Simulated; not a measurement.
# AlH₂− (singlet): one geometry, many settings at distance Al1–H2 = 1.697 Å

What do other methods and options give for AlH₂− (singlet) at this geometry, and how long do they take?

Computed with an electronic-structure code, Gaussian basis. Level: the settings change from run to run.

17 further runs of the same task are left out: 13 that didn't finish, 4 set aside as unsound or not needed.

## 1. The geometry

The geometry derives from a PBE0/def2-TZVPD stationary point (not a proven minimum). One bond is set to the value named and the two fragments are kept rigid.

3 atoms, charge -1, spin multiplicity 1.

Atoms are counted from 1 here; the program's logs count them from 0.

Bond lengths: Al1–H2 1.697 Å, Al1–H3 1.697 Å. Angles: H2–Al1–H3 93.2°.

Geometry (Å):

```xyz
3
AlH2
Al    0.00000   -0.08105    0.00000
H     0.00000    1.08479   -1.23288
H     0.00000    1.08479    1.23288
```

## 2. CCSD on UHF/cc-pVDZ

The input, in.yaml:

```yaml
crystal:
  periodic: [false, false, false]
  atoms:
    - {symbol: Al, position_ang: [0.000000, -0.081048, 0.000000]}
    - {symbol: H, position_ang: [0.000000, 1.084792, -1.232881]}
    - {symbol: H, position_ang: [0.000000, 1.084792, 1.232880]}
basis:
  gaussian: {orbitals: cc-pVDZ}
total_charge: -1
magnetization: {spin_polarized: true, initial_magnetization: 0}
correlation: {method: ccsd, electrons: valence}
scf: {lower_state_search: light}
output: {forces: true}
```

Command:

```console
dft run in.yaml --threads 1 --pin off --events-out ev --progress --plain --max-ram 2393MiB
```

What it wrote, cut to the lines that bear on the results:

```text
Functional definition: HF
  name "HF"
  cite "Fock, Z. Phys. 61, 126 (1930) doi:10.1007/BF01340294"
  parent pbe
[...]
266 factors; integrals over basis functions are off by at most 1.2e-3 eV
[...]
mean field -6613.01328857 eV, -243.0237558937 hartree, gradient 2.4e-6 eV, S^2 0.482239; 6 other end points of the search recorded, 0 dependent functions left out
determinant -6613.01328857 eV, -243.0237558937 hartree, with singles and doubles -6615.71330034 eV, -243.1229794961 hartree
determinant -6611.84951901 eV, -242.9809881511 hartree, with singles and doubles -6614.58503672 eV, -243.0815165727 hartree
[...]
reference -6612.88668790 eV, -243.0191034046 hartree; 3, 3 occupied and 20, 20 virtual orbitals, 266 factors
second order -2.11466500 eV of doubles, -0.00000000 eV of singles
cycle   1  -2.84705597 eV  change   -4.5e-6 eV  update   1.5e-6
[...]
cycle   3  -2.84705923 eV  change   -1.0e-7 eV  update   1.9e-7
[...]
Total energy: -6615.73374713 eV, -243.1237309015 hartree
Atom 0 at     0.000000    -0.081048     0.000000 Å, force    -0.000000    -0.072535     0.000000 eV/Å
Atom 1 at     0.000000     1.084792    -1.232881 Å, force     0.000000     0.036268    -0.066404 eV/Å
Atom 2 at     0.000000     1.084792     1.232880 Å, force     0.000000     0.036268     0.066404 eV/Å
Dipole moment:     0.000000     0.081786    -0.000000 e Å
```

Wall time 0.84 s (1 thread of Arm Neoverse V1, shared host).

From the report: ⟨S²⟩ of the determinant 0.000 (pure singlet: 0.00); correlation -2.8471 eV; T1 0.016; largest double amplitude 0.12.

## 3. MRCISD+Q(relaxed)(6,4)/6-31++G**

The input, in.yaml:

```yaml
crystal:
  periodic: [false, false, false]
  atoms:
    - {symbol: Al, position_ang: [0.000000, -0.081048, 0.000000]}
    - {symbol: H, position_ang: [0.000000, 1.084792, -1.232881]}
    - {symbol: H, position_ang: [0.000000, 1.084792, 1.232880]}
basis:
  gaussian: {orbitals: "6-31++G**"}
total_charge: -1
correlation: {method: fic_mrcisd_q_relaxed, electrons: valence, active_space: {window: {electrons: 6, orbitals: 4}}}
scf: {lower_state_search: off}
```

Same command.

What it wrote:

```text
Functional definition: HF
  name "HF"
  cite "Fock, Z. Phys. 61, 126 (1930) doi:10.1007/BF01340294"
  parent pbe
  exchange = exact_x
  correlation = 0
these checks for a lower state are left out or cut short: stability, starts, cluster_reference, orbital_swaps, neighbouring_geometries, increment
295 factors; integrals over basis functions are off by at most 7.1e-4 eV
mean field evaluation 1: about -6612.2224 eV, gradient 7.6e0 eV
mean field evaluation 2: about -6612.2246 eV, gradient 7.6e0 eV
mean field evaluation 4: about -6612.7222 eV, gradient 6.9e-1 eV
mean field evaluation 8: about -6612.7320 eV, gradient 2.1e-3 eV
mean field -6612.73200552 eV, -243.0134189322 hartree, gradient 4.3e-6 eV, S^2 0.000000; 0 other end points of the search recorded, 0 dependent functions left out
reference -6612.73200552 eV, -243.0134189322 hartree; 8, 8 occupied and 27, 27 virtual orbitals, 295 factors
state -6613.08956578 eV, -243.0265590295 hartree
contracted CI cycle   1: correlation 0.00000000 eV, 0.0000000000 hartree, residual 1.08e1 eV
contracted CI cycle   2: correlation -1.99755187 eV, -0.0734086771 hartree, residual 2.28e0 eV
contracted CI cycle   3: correlation -2.09561433 eV, -0.0770124062 hartree, residual 7.15e-1 eV
contracted CI cycle   4: correlation -2.10862747 eV, -0.0774906301 hartree, residual 3.17e-1 eV
contracted CI cycle   5: correlation -2.11166801 eV, -0.0776023680 hartree, residual 1.16e-1 eV
contracted CI cycle   6: correlation -2.11196661 eV, -0.0776133415 hartree, residual 4.82e-2 eV
contracted CI cycle   7: correlation -2.11203664 eV, -0.0776159148 hartree, residual 2.33e-2 eV
contracted CI cycle   8: correlation -2.11204931 eV, -0.0776163806 hartree, residual 7.73e-3 eV
contracted CI cycle   9: correlation -2.11205089 eV, -0.0776164386 hartree, residual 2.80e-3 eV
contracted CI cycle  10: correlation -2.11205112 eV, -0.0776164470 hartree, residual 1.33e-3 eV
contracted CI cycle  11: correlation -2.11205117 eV, -0.0776164490 hartree, residual 4.90e-4 eV
state -6613.08956578 eV, -243.0265590295 hartree; corrected -6615.33210726 eV, -243.1089709085 hartree
Total energy: -6615.33210726 eV, -243.1089709085 hartree
Checks for a lower state left out: stability, starts, cluster_reference, orbital_swaps, neighbouring_geometries, increment
```

Wall time 0.45 s (1 thread of Arm Neoverse V1, shared host).

From the report: 6 determinants; active occupations 2.00, 2.00, 1.92, 0.08.

## 4. CCSDT(Q)/B/6-31++G**

Edit in.yaml of step 3 so:

```diff
@@ -9,3 +9,4 @@
 total_charge: -1
-correlation: {method: fic_mrcisd_q_relaxed, electrons: valence, active_space: {window: {electrons: 6, orbitals: 4}}}
-scf: {lower_state_search: off}
+magnetization: {spin_polarized: false}
+hamiltonian: {xc: {name: B3LYP}}
+correlation: {method: ccsdt_q_b, electrons: outside_noble_gas}
```

Same command.

What it wrote, cut to the lines that bear on the results:

```text
Functional definition: B3LYP
  name "B3LYP"
  cite "Stephens, Devlin, Chabalowski & Frisch, J. Phys. Chem. 98, 11623 (1994) doi:10.1021/j100096a001"
  cite "Becke, Phys. Rev. A 38, 3098 (1988) doi:10.1103/PhysRevA.38.3098"
  cite "Lee, Yang & Parr, Phys. Rev. B 37, 785 (1988) doi:10.1103/PhysRevB.37.785"
  cite "Vosko, Wilk & Nusair, Can. J. Phys. 58, 1200 (1980) doi:10.1139/p80-159"
[...]
reference -6612.54433830 eV, -243.0065222889 hartree; 3, 3 occupied and 27, 27 virtual orbitals, 546 factors
second order -2.01370821 eV of doubles, -0.09414570 eV of singles
cycle   1  -2.46950065 eV  change   -3.6e-1 eV  update   6.5e-2
[...]
cycle  15  -2.71625999 eV  change    4.0e-7 eV  update   1.7e-7
perturbative correction -0.00199634 eV, -0.0000733642 hartree
Total energy: -6615.26259463 eV, -243.1064163666 hartree
```

Wall time 1.4 s (1 thread of Arm Neoverse V1, shared host).

From the report: correlation -2.7183 eV; T1 0.016; largest double amplitude 0.07. The orbitals are Kohn-Sham ones, so correlation energy and T1 don't compare with those on Hartree-Fock orbitals.

(Continued in part 2 of 3.)
